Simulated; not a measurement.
Data:

Ba:
```xyz
1
Lattice="-2.3756 2.3756 2.3756 2.3756 -2.3756 2.3756 2.3756 2.3756 -2.3756" Properties=species:S:1:pos:R:3 pbc="T T T"
Ba     0.0000     0.0000     0.0000
```

This is the LDA-relaxed structure.

Q: All from LDA in a plane-wave PAW code, unless another level is named. Give the bulk modulus (Birch–Murnaghan fit).

A: 10.3 GPa.

Q: Predict the elastic constants (relaxed ions, GPa).

A: C11 = 13.9, C12 = 8.4, C44 = 12.0.

Space group Im-3m (bcc (W type)). Symmetry was held in the LDA relaxation. The volume lies 14 % below the measured one (static lattice; 0 K; as given in Gábor I. Csonka, John P. Perdew, Adrienn Ruzsinszky et al., Physical Review B (2009), arXiv:0903.4037). As this level gives no gap, shear constants depend on the k-mesh and smearing (Fermi–Dirac, 0.1 eV here). Scalar-relativistic: spin–orbit coupling is off unless named, which matters more the heavier the elements.

Potentials: the later of the program's two PAW sets.
